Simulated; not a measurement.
# AlH4 (doublet): one geometry, many settings at scale of all distances = 0.872

What do other methods and options give for AlH4 (doublet) at this geometry, and how long do they take?

Program: an electronic-structure code, Gaussian basis. Level of theory: the settings change from run to run. These are calculated values, not measurements.

17 further runs of the same task are left out: 5 for a known fault of the program, 10 that didn't finish, 2 set aside as unsound or not needed.

### 1 The geometry

The geometry derives from a PBE0/def2-TZVP stationary point (not a proven minimum). All distances are scaled together.

5 atoms, charge 0, spin multiplicity 2.

Atoms are counted from 1 here; the program's logs count them from 0.

Bond lengths: Al1–H4 1.391 Å, Al1–H5 1.391 Å, H2–H3 0.668 Å. Angles: H4–Al1–H5 120.0°.

Geometry (Å):

| atom | x (Å) | y (Å) | z (Å) |
| --- | --- | --- | --- |
| Al1 | -0.05220 | 0.00013 | -0.11577 |
| H2 | 0.39129 | 0.00157 | 1.73159 |
| H3 | -0.27648 | -0.00777 | 1.70597 |
| H4 | 0.63944 | 1.20625 | -0.16463 |
| H5 | 0.64320 | -1.20347 | -0.17378 |

### 2 CCSDT/6-31G

in.yaml

```yaml
crystal:
  periodic: [false, false, false]
  atoms:
    - {symbol: Al, position_ang: [-0.052204, 0.000128, -0.115774]}
    - {symbol: H, position_ang: [0.391286, 0.001571, 1.731593]}
    - {symbol: H, position_ang: [-0.276481, -0.007766, 1.705971]}
    - {symbol: H, position_ang: [0.639439, 1.206246, -0.164631]}
    - {symbol: H, position_ang: [0.643198, -1.203473, -0.173781]}
basis:
  gaussian: {orbitals: 6-31G}
magnetization: {spin_polarized: false, initial_magnetization: 1}
hamiltonian: {xc: {name: r2SCAN}}
correlation: {method: ccsdt, electrons: outside_noble_gas, diis_vectors: 12}
scf: {lower_state_search: off}
output: {forces: true}
```

The run is started by

```sh
dft run in.yaml --threads 1 --pin off --events-out ev --progress --plain --max-ram 2393MiB
```

Standard output:

```text
Functional definition: r2SCAN
  name "r2SCAN"
  cite "Furness, Kaplan, Ning, Perdew & Sun, J. Phys. Chem. Lett. 11, 8208 (2020) doi:10.1021/acs.jpclett.0c02405"
  cite "Furness, Kaplan, Ning, Perdew & Sun, J. Phys. Chem. Lett. 11, 9248 (2020) doi:10.1021/acs.jpclett.0c03077"
  parent r2scan
  parameter k0 = 0.174
  parameter k1 = 0.065
  parameter a1 = 4.9479
  exchange = r2scan_x(k0 = k0, k1 = k1, a1 = a1)
  correlation = r2scan_c
these checks for a lower state are left out or cut short: starts, cluster_reference, orbital_swaps, neighbouring_geometries, increment
466 factors; integrals over basis functions are off by at most 2.5e-7 eV
mean field evaluation 1: about -6656.0127 eV, gradient 1.0e1 eV
mean field evaluation 2: about -6656.0053 eV, gradient 1.0e1 eV
mean field evaluation 4: about -6656.4619 eV, gradient 7.1e-1 eV
mean field evaluation 8: about -6656.4650 eV, gradient 2.1e-3 eV
mean field -6656.46504045 eV, -244.6205783224 hartree, gradient 4.9e-6 eV, S^2 0.750000; 0 other end points of the search recorded, 0 dependent functions left out
5 core orbitals not correlated: weight in the atoms' cores, before any rotation towards them, 1.000 or more for the frozen orbitals, at most 0.000 for the correlated occupied ones
reference -6641.13939655 eV, -244.0573712971 hartree; 4, 3 occupied and 12, 13 virtual orbitals, 466 factors
second order -1.33581885 eV of doubles, -0.08522407 eV of singles
cycle   1  -1.75989629 eV  change   -3.4e-1 eV  update   4.5e-2
cycle   2  -1.92111428 eV  change   -1.6e-1 eV  update   1.8e-2
cycle   3  -1.92773531 eV  change   -6.6e-3 eV  update   4.3e-3
cycle   4  -1.92849459 eV  change   -7.6e-4 eV  update   1.2e-3
cycle   5  -1.92838924 eV  change    1.1e-4 eV  update   4.8e-4
cycle   6  -1.92843175 eV  change   -4.3e-5 eV  update   1.6e-4
cycle   7  -1.92849761 eV  change   -6.6e-5 eV  update   5.2e-5
cycle   8  -1.92849866 eV  change   -1.1e-6 eV  update   2.0e-5
cycle   9  -1.92849120 eV  change    7.5e-6 eV  update   7.3e-6
cycle  10  -1.92849210 eV  change   -9.0e-7 eV  update   2.9e-6
cycle  11  -1.92849238 eV  change   -2.9e-7 eV  update   1.0e-6
cycle  12  -1.92849214 eV  change    2.4e-7 eV  update   3.9e-7
the calculation of the forces begins
mean field evaluation 16: about -6641.1394 eV, gradient 6.5e0 eV
Total energy: -6643.06788869 eV, -244.1282420762 hartree
Atom 0 at    -0.052204     0.000128    -0.115774 Å, force    -4.215396    -0.004935    -1.088014 eV/Å
Atom 1 at     0.391286     0.001571     1.731593 Å, force     3.922871     0.051495     0.896476 eV/Å
Atom 2 at    -0.276481    -0.007766     1.705971 Å, force    -3.947802    -0.057168     0.764754 eV/Å
Atom 3 at     0.639439     1.206246    -0.164631 Å, force     2.114319     3.978836    -0.273229 eV/Å
Atom 4 at     0.643198    -1.203473    -0.173781 Å, force     2.126007    -3.968229    -0.299988 eV/Å
Dipole moment:    -0.050705    -0.000721     0.255510 e Å
Checks for a lower state left out: starts, cluster_reference, orbital_swaps, neighbouring_geometries, increment
```

Wall time 7 s (1 thread of Arm Neoverse N1, shared host).

From the report: correlation -1.9285 eV; T1 0.018; largest double amplitude 0.04. The orbitals are Kohn-Sham ones, so correlation energy and T1 don't compare with those on Hartree-Fock orbitals.

### 3 CCSDT on ROHF/6-31G*

in.yaml, as its differences from that of step 2:

```diff
@@ -9,7 +9,7 @@
 basis:
-  gaussian: {orbitals: 6-31G}
+  gaussian: {orbitals: "6-31G*"}
 magnetization: {spin_polarized: false, initial_magnetization: 1}
-hamiltonian: {xc: {name: r2SCAN}}
-correlation: {method: ccsdt, electrons: outside_noble_gas, diis_vectors: 12}
-scf: {lower_state_search: off}
-output: {forces: true}
+hamiltonian: {pseudopotentials: {relativity: scalar}}
+correlation: {method: ccsdt, electrons: outside_noble_gas}
+accuracy: high
+scf: {lower_state_search: light}
```

The command is unchanged.

Standard output:

```text
Functional definition: HF
  name "HF"
  cite "Fock, Z. Phys. 61, 126 (1930) doi:10.1007/BF01340294"
  parent pbe
  exchange = exact_x
  correlation = 0
551 factors; integrals over basis functions are off by at most 3.4e-9 eV
mean field evaluation 1: about -6652.0706 eV, gradient 1.1e1 eV
mean field evaluation 2: about -6652.0955 eV, gradient 1.1e1 eV
mean field evaluation 4: about -6652.8406 eV, gradient 3.8e-1 eV
mean field evaluation 8: about -6652.8424 eV, gradient 1.0e-4 eV
mean field evaluation 16: about -6652.0706 eV, gradient 1.1e1 eV
mean field evaluation 32: about -6649.2048 eV, gradient 1.8e-3 eV
mean field -6652.84239144 eV, -244.4874484270 hartree, gradient 2.3e-8 eV, S^2 0.750000; 0 other end points of the search recorded, 0 dependent functions left out
5 core orbitals not correlated: weight in the atoms' cores, before any rotation towards them, 1.000 or more for the frozen orbitals, at most 0.000 for the correlated occupied ones
reference -6652.84239144 eV, -244.4874484270 hartree; 4, 3 occupied and 18, 19 virtual orbitals, 551 factors
second order -1.63092202 eV of doubles, -0.01164157 eV of singles
cycle   1  -2.03595049 eV  change   -3.9e-1 eV  update   5.1e-2
cycle   2  -2.23845079 eV  change   -2.0e-1 eV  update   2.3e-2
cycle   3  -2.24941880 eV  change   -1.1e-2 eV  update   6.8e-3
cycle   4  -2.24975920 eV  change   -3.4e-4 eV  update   2.0e-3
cycle   5  -2.24916102 eV  change    6.0e-4 eV  update   8.5e-4
cycle   6  -2.24922034 eV  change   -5.9e-5 eV  update   2.7e-4
cycle   7  -2.24937897 eV  change   -1.6e-4 eV  update   9.8e-5
cycle   8  -2.24938707 eV  change   -8.1e-6 eV  update   3.4e-5
cycle   9  -2.24936622 eV  change    2.1e-5 eV  update   1.3e-5
cycle  10  -2.24936901 eV  change   -2.8e-6 eV  update   4.6e-6
cycle  11  -2.24936964 eV  change   -6.3e-7 eV  update   1.9e-6
cycle  12  -2.24936985 eV  change   -2.1e-7 eV  update   7.7e-7
cycle  13  -2.24936926 eV  change    5.9e-7 eV  update   3.3e-7
cycle  14  -2.24936904 eV  change    2.2e-7 eV  update   1.2e-7
cycle  15  -2.24936909 eV  change   -5.2e-8 eV  update   4.8e-8
cycle  16  -2.24936913 eV  change   -3.9e-8 eV  update   2.4e-8
cycle  17  -2.24936913 eV  change   -5.0e-9 eV  update   1.4e-8
cycle  18  -2.24936915 eV  change   -1.7e-8 eV  update   1.4e-8
cycle  19  -2.24936916 eV  change   -6.9e-9 eV  update   5.2e-9
cycle  20  -2.24936916 eV  change  -7.3e-10 eV  update   2.0e-9
cycle  21  -2.24936916 eV  change    1.4e-9 eV  update  7.4e-10
cycle  22  -2.24936916 eV  change   3.3e-10 eV  update  2.5e-10
Total energy: -6655.09176060 eV, -244.5701112188 hartree
Relativity: scalar
```

Run time: 3.1 s. Hardware: 1 thread of Arm Neoverse N1, shared host.

From the report: correlation -2.2494 eV; T1 0.017; largest double amplitude 0.04.

### 4 CASSCF(7,7)/6-31G

in.yaml, as its differences from that of step 3:

```diff
@@ -9,7 +9,6 @@
 basis:
-  gaussian: {orbitals: "6-31G*"}
+  gaussian: {orbitals: 6-31G}
 magnetization: {spin_polarized: false, initial_magnetization: 1}
-hamiltonian: {pseudopotentials: {relativity: scalar}}
-correlation: {method: ccsdt, electrons: outside_noble_gas}
-accuracy: high
-scf: {lower_state_search: light}
+hamiltonian: {pseudopotentials: {relativity: none}}
+correlation: {active_space: {window: {electrons: 7, orbitals: 7}}}
+output: {forces: true}
```

Launched as before.

Standard output:

```text
Functional definition: HF
  name "HF"
  cite "Fock, Z. Phys. 61, 126 (1930) doi:10.1007/BF01340294"
  parent pbe
  exchange = exact_x
  correlation = 0
266 factors; integrals over basis functions are off by at most 1.2e-3 eV
mean field evaluation 1: about -6640.6327 eV, gradient 9.8e0 eV
mean field evaluation 2: about -6640.6362 eV, gradient 9.7e0 eV
mean field evaluation 4: about -6641.2784 eV, gradient 2.5e-1 eV
mean field evaluation 8: about -6641.2790 eV, gradient 8.4e-4 eV
mean field -6641.27903707 eV, -244.0625029918 hartree, gradient 2.9e-6 eV, S^2 0.750000; 0 other end points of the search recorded, 0 dependent functions left out
reference -6641.27903707 eV, -244.0625029918 hartree; 9, 8 occupied and 12, 13 virtual orbitals, 266 factors
state -6642.48460260 eV, -244.1068067078 hartree
the calculation of the forces begins
Total energy: -6642.48460260 eV, -244.1068067078 hartree
Atom 0 at    -0.052204     0.000128    -0.115774 Å, force    -4.274456    -0.004167    -1.212849 eV/Å
Atom 1 at     0.391286     0.001571     1.731593 Å, force     3.932392     0.051322     0.936380 eV/Å
Atom 2 at    -0.276481    -0.007766     1.705971 Å, force    -3.951395    -0.057854     0.839277 eV/Å
Atom 3 at     0.639439     1.206246    -0.164631 Å, force     2.140932     3.957688    -0.268544 eV/Å
Atom 4 at     0.643198    -1.203473    -0.173781 Å, force     2.152527    -3.946989    -0.294264 eV/Å
Dipole moment:    -0.041492    -0.000781     0.258130 e Å
```

Wall time 3.6 s (1 thread of Arm Neoverse N1, shared host).

From the report: 1,225 determinants; active occupations 1.99, 1.98, 1.98, 1.00, 0.02, 0.02, 0.02.

(Part 1 of 2 ends here.)
